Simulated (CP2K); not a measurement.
# PF3 (phosphorus trifluoride): PBE0/TZV2P-MOLOPT-PBE0-GTH (core potential), part 2 of 2

CP2K 2026.2. The steps go on from the part before.

## (3) The distorted shape at the same level

File gas.inp:

```
&FORCE_EVAL
   METHOD Quickstep
   &DFT
      BASIS_SET_FILE_NAME BASIS_MOLOPT_UZH
      BASIS_SET_FILE_NAME BASIS_ADMM_UZH
      POTENTIAL_FILE_NAME POTENTIAL_UZH
      &QS
         METHOD GPW
         EPS_DEFAULT 1.0E-10
      &END QS
      &MGRID
         CUTOFF 400
         REL_CUTOFF 50
         NGRIDS 4
      &END MGRID
      &POISSON
         PERIODIC NONE
         POISSON_SOLVER WAVELET
      &END POISSON
      &SCF
         SCF_GUESS ATOMIC
         EPS_SCF 1.0E-06
         MAX_SCF 100
         ADDED_MOS 3
         &DIAGONALIZATION
            ALGORITHM STANDARD
         &END DIAGONALIZATION
         &MIXING
            METHOD DIRECT_P_MIXING
            ALPHA 0.4
         &END MIXING
      &END SCF
      &XC
         &XC_FUNCTIONAL
            &PBE
               SCALE_X 0.75
               SCALE_C 1.0
            &END PBE
         &END XC_FUNCTIONAL
         &HF
            FRACTION 0.25
            &SCREENING
               EPS_SCHWARZ 1.0E-09
            &END SCREENING
            &MEMORY
               MAX_MEMORY 1050
            &END MEMORY
         &END HF
      &END XC
      &AUXILIARY_DENSITY_MATRIX_METHOD
         ADMM_TYPE ADMMS
         EXCH_CORRECTION_FUNC PBEX
      &END AUXILIARY_DENSITY_MATRIX_METHOD
      &PRINT
         &MOMENTS
            PERIODIC F
            REFERENCE COM
            MAX_MOMENT 1
         &END MOMENTS
         &MO ON
            ENERGIES T
            OCCUPATION_NUMBERS T
            NDIGITS 6
            &EACH
               QS_SCF 0
            &END EACH
            ADD_LAST NUMERIC
         &END MO
         &HIRSHFELD OFF
         &END HIRSHFELD
      &END PRINT
   &END DFT
   &SUBSYS
      &CELL
         ABC 12.2 12.2 12.2
         PERIODIC NONE
      &END CELL
      &COORD
         UNIT bohr
         F      0.7995960    -1.9436192     2.7130420
         P     -1.3393850    -0.0958450     1.8018161
         F     -2.7838916    -2.0065471     0.0458826
         F      0.9921062     1.9751417    -1.3795001
      &END COORD
      &TOPOLOGY
         &CENTER_COORDINATES
         &END CENTER_COORDINATES
      &END TOPOLOGY
      &KIND F
         BASIS_SET ORB TZV2P-MOLOPT-PBE0-GTH-q7
         BASIS_SET AUX_FIT admm-tzp-q7
         POTENTIAL GTH-PBE0-q7
      &END KIND
      &KIND P
         BASIS_SET ORB TZV2P-MOLOPT-PBE0-GTH-q5
         BASIS_SET AUX_FIT admm-tzp-q5
         POTENTIAL GTH-PBE0-q5
      &END KIND
   &END SUBSYS
&END FORCE_EVAL

&GLOBAL
   PROJECT_NAME gas
   RUN_TYPE ENERGY
   PRINT_LEVEL MEDIUM
&END GLOBAL
```

Launch:

```sh
$ OMP_NUM_THREADS=1 cp2k.psmp -i gas.inp > gas.out 2>&1
```

Output:

```text
CP2K| version string:                                       CP2K version 2026.2
 CP2K| Input file name                                                   gas.inp

 GLOBAL| Basis set file name                                    BASIS_MOLOPT_UZH
 GLOBAL| Potential file name                                       POTENTIAL_UZH
 GLOBAL| Coordinate file name                                      __STD_INPUT__
 GLOBAL| Method name                                                        CP2K
 GLOBAL| Project name                                                        gas
 GLOBAL| Run type                                                         ENERGY
 GLOBAL| FFT library                                                       FFTW3
 GLOBAL| Diagonalization library                                       ScaLAPACK
 GLOBAL| Global print level                                               MEDIUM
 GLOBAL| Total number of message passing processes                             1
 GLOBAL| Number of threads for this process                                    1
 GLOBAL| CPU model name                                                  UNKNOWN

 CELL| Volume [angstrom^3]:                                          1815.848000
 CELL| Vector a [angstrom]:      12.200     0.000     0.000   |a| =    12.200000
 CELL| Vector b [angstrom]:       0.000    12.200     0.000   |b| =    12.200000
 CELL| Vector c [angstrom]:       0.000     0.000    12.200   |c| =    12.200000
 CELL| Angle (b,c), alpha [degree]:                                    90.000000
 CELL| Angle (a,c), beta  [degree]:                                    90.000000
 CELL| Angle (a,b), gamma [degree]:                                    90.000000
 CELL| Numerically orthorhombic:                                             YES
 CELL| Periodicity                                                          NONE

 GENERATE|  Preliminary Number of Bonds generated:                             0
 GENERATE|  Achieved consistency in connectivity generation.

 DFT| Spin restricted Kohn-Sham (RKS) calculation                            RKS
 DFT| Multiplicity                                                             1
 DFT| Number of spin states                                                    1
 DFT| Charge                                                                   0
 DFT| Self-interaction correction (SIC)                                       NO
 DFT| Cutoffs: density                                              1.000000E-10
 DFT|          gradient                                             1.000000E-10
 DFT|          tau                                                  1.000000E-10
 DFT|          cutoff_smoothing_range                               0.000000E+00
 DFT| XC density smoothing                                                  NONE
 DFT| XC derivatives                                                          PW

 FUNCTIONAL| PBE:

 QS| Method:                                                                 GPW
 QS| Density plane wave grid type                        NON-SPHERICAL FULLSPACE
 QS| Number of grid levels:                                                    4
 QS| Density cutoff [a.u.]:                                                200.0
 QS| Multi grid cutoff [a.u.]: 1) grid level                               200.0
 QS|                           2) grid level                                66.7
 QS|                           3) grid level                                22.2
 QS|                           4) grid level                                 7.4
 QS| Grid level progression factor:                                          3.0
 QS| Relative density cutoff [a.u.]:                                        25.0
 QS| Interaction thresholds: eps_pgf_orb:                                1.0E-05
 QS|                         eps_filter_matrix:                          0.0E+00
 QS|                         eps_core_charge:                            1.0E-12
 QS|                         eps_rho_gspace:                             1.0E-10
 QS|                         eps_rho_rspace:                             1.0E-10
 QS|                         eps_gvg_rspace:                             1.0E-05
 QS|                         eps_ppl:                                    1.0E-02
 QS|                         eps_ppnl:                                   1.0E-07

 ADMM| Specific ADMM type specified                                        ADMMS
 ADMM| Density matrix purification method                                   NONE
 ADMM| Orbital projection with charge constrain
 ADMM| Use Merlot (2014) scaling model
 ADMM| eps_filter                                                0.000000000
 ADMM| Exchange functional in correction term                               PBEX

 ATOMIC KIND INFORMATION

  1. Atomic kind: F                                     Number of atoms:       3

     Orbital Basis Set                                  TZV2P-MOLOPT-PBE0-GTH-q7

       Number of orbital shell sets:                                           1
       Number of orbital shells:                                               9
       Number of primitive Cartesian functions:                                5
       Number of Cartesian basis functions:                                   34
       Number of spherical basis functions:                                   29
       Norm type:                                                              2

     Auxiliary Fit Basis Set                                         admm-tzp-q7

[... 125 lines left out ...]
 [... atomic calculations of the guess ...]

 Re-scaling the density matrix to get the right number of electrons
                  # Electrons              Trace(P)               Scaling factor
                           26                26.000                        1.000

 Number of electrons:                                                         26
 Number of occupied orbitals:                                                 13
 Number of molecular orbitals:                                                16

 Number of orbital functions:                                                116
 Number of independent orbital functions:                                    116

 SCF WAVEFUNCTION OPTIMIZATION

  Step     Update method      Time    Convergence         Total energy    Change
  ------------------------------------------------------------------------------

     1 P_Mix/Diag. 0.40E+00    4.8     1.34277537       -76.8170432732 -7.68E+01
     2 P_Mix/Diag. 0.40E+00    3.8     0.63336593       -77.9328943634 -1.12E+00
     3 P_Mix/Diag. 0.40E+00    3.7     0.33370436       -78.4308647870 -4.98E-01
     4 P_Mix/Diag. 0.40E+00    3.7     0.20536602       -78.7310269384 -3.00E-01
     5 P_Mix/Diag. 0.40E+00    3.7     0.12675577       -78.9119530613 -1.81E-01
     6 P_Mix/Diag. 0.40E+00    3.7     0.07564590       -79.0197976919 -1.08E-01
     7 DIIS/Diag.  0.38E-02    3.7     0.04583782       -79.0843854807 -6.46E-02
     8 DIIS/Diag.  0.65E-02    3.7     0.00389987       -79.1817146044 -9.73E-02
     9 DIIS/Diag.  0.58E-02    3.7     0.00103518       -79.1817176853 -3.08E-06
    10 DIIS/Diag.  0.20E-02    3.7     0.00104542       -79.1817275111 -9.83E-06
    11 DIIS/Diag.  0.11E-02    3.7     0.00037362       -79.1817283491 -8.38E-07
    12 DIIS/Diag.  0.47E-04    3.7     0.00004132       -79.1817288748 -5.26E-07
    13 DIIS/Diag.  0.51E-04    3.7     0.00001352       -79.1817288768 -2.01E-09
    14 DIIS/Diag.  0.25E-04    3.7     0.00000650       -79.1817288774 -5.52E-10
    15 DIIS/Diag.  0.17E-05    3.7     0.00000525       -79.1817288776 -2.28E-10
    16 DIIS/Diag.  0.13E-05    3.7     0.00000159       -79.1817288776 -1.54E-11
    17 DIIS/Diag.  0.14E-05    3.7     0.00000044       -79.1817288776 -4.55E-13

  *** SCF run converged in    17 steps ***

  Electronic density on regular grids:        -25.9999999080        0.0000000920
  Core density on regular grids:               25.9999999992       -0.0000000008
  Total charge density on r-space grids:        0.0000000912
  Total charge density g-space grids:           0.0000000912

  Overlap energy of the core charge distribution:               0.00000000318356
  Self energy of the core charge distribution:               -213.91397807202355
  Core Hamiltonian energy:                                     57.69121888622961
  Hartree energy:                                              92.49254981493279
  Exchange-correlation energy:                                -11.86859617148016
  Hartree-Fock Exchange energy:                                -3.58292333848722

  Total energy:                                               -79.18172887764496

 MO| EIGENVALUES AND OCCUPATION NUMBERS
 MO|
 MO|  Index      Eigenvalue [a.u.]        Eigenvalue [eV]             Occupation
 MO|      1              -1.364789             -37.137788               2.000000
 MO|      2              -1.328955             -36.162700               2.000000
 MO|      3              -1.094657             -29.787121               2.000000
[... 12 lines of this table left out ...]
 MO|     16              -0.008754              -0.238206               0.000000
 MO| Sum:                                                              26.000000
 MO| E(Fermi):           -0.338139 a.u.         -9.201223 eV
 MO| Band gap:            0.197198 a.u.          5.366032 eV

 !-----------------------------------------------------------------------------!
                     Mulliken Population Analysis

 #  Atom  Element  Kind  Atomic population                           Net charge
       1     F        1          7.239269                             -0.239269
       2     P        2          3.986205                              1.013795
       3     F        1          7.239419                             -0.239419
       4     F        1          7.535108                             -0.535108
 # Total charge                             26.000000                 -0.000000

 !-----------------------------------------------------------------------------!

 ELECTRIC/MAGNETIC MOMENTS
  Reference Point [Bohr]             11.73734611     11.08274488     11.79288590
  Charges
    Electronic=    -26.00000000    Core=    26.00000000    Total=    -0.00000000
  Dipoles are based on the traditional operator.
  Dipole moment [Debye]
    X= -0.2738239E+01 Y= -0.1611809E+01 Z=  0.3719073E+01  Total=      4.8915622

 ENERGY| Total FORCE_EVAL ( QS ) energy [hartree]            -79.181728877644957

 MEMORY| Estimated peak process memory [MiB]                                1405

 -------------------------------------------------------------------------------
 ----                             MULTIGRID INFO                            ----
 -------------------------------------------------------------------------------
 count for grid        1:          12793          cutoff [a.u.]          200.00
 count for grid        2:           8573          cutoff [a.u.]           66.67
 count for grid        3:           6311          cutoff [a.u.]           22.22
 count for grid        4:           1115          cutoff [a.u.]            7.41
 total gridlevel count  :          28792

 -------------------------------------------------------------------------------
 -                                                                             -
 -                                T I M I N G                                  -
 -                                                                             -
 -------------------------------------------------------------------------------
 SUBROUTINE                       CALLS  ASD         SELF TIME        TOTAL TIME
                                MAXIMUM       AVERAGE  MAXIMUM  AVERAGE  MAXIMUM
 CP2K                                 1  1.0    0.246    0.246   65.798   65.798
 qs_energies                          1  2.0    0.000    0.000   64.683   64.683
 scf_env_do_scf                       1  3.0    0.000    0.000   64.201   64.201
 scf_env_do_scf_inner_loop           17  4.0    0.001    0.001   64.201   64.201
 qs_ks_update_qs_env                 17  5.0    0.000    0.000   59.811   59.811
 rebuild_ks_matrix                   17  6.0    0.000    0.000   59.810   59.810
 qs_ks_build_kohn_sham_matrix        17  7.0    0.002    0.002   59.810   59.810
 fft_wrap_pw1pw2                    601 10.7    0.009    0.009   40.373   40.373
 fft_wrap_pw1pw2_200                394 11.9    5.676    5.676   38.922   38.922
 qs_vxc_create                       34  8.0    0.001    0.001   35.675   35.675
 xc_vxc_pw_create                    34  9.0    0.617    0.617   35.674   35.674
 xc_pw_derive                       204 11.0    0.002    0.002   22.013   22.013
 fft3d_s                            602 12.7   18.981   18.981   18.988   18.988
 xc_rho_set_and_dset_create          34 10.0    0.383    0.383   18.904   18.904
 xc_pw_divergence                    34 10.0    0.001    0.001   15.970   15.970
 -------------------------------------------------------------------------------

 -------------------------------------------------------------------------------
```

Wall time 66 s (1 thread of Arm Neoverse V2, shared host); peak memory 1.5 GiB.

## (4) Outcome

The summary covers parts 1 to 2.

Level: PBE0/TZV2P-MOLOPT-PBE0-GTH (core potential).

```
                                                         quantity         value
                                        first shape: total energy  -79.28997 Eh
                                       first shape: dipole moment        1.02 D
                                         first shape: HOMO energy      -9.29 eV
                                         first shape: LUMO energy      -0.22 eV
                                       first shape: HOMO–LUMO gap       9.07 eV
                                    distorted shape: total energy  -79.18173 Eh
                                   distorted shape: dipole moment        4.89 D
                                     distorted shape: HOMO energy      -9.20 eV
                                     distorted shape: LUMO energy      -3.84 eV
                                   distorted shape: HOMO–LUMO gap       5.37 eV
energy change with the P2–F4 bond stretched from 1.572 to 2.357 Å      2.945 eV
```

With the P2–F4 bond stretched from 1.572 to 2.357 Å the energy rises by 2.95 eV (284 kJ/mol). Experiment gives 1.03 D for the dipole moment (NIST CCCBDB), so the computed value is 0.01 D (1.3 %) too low.
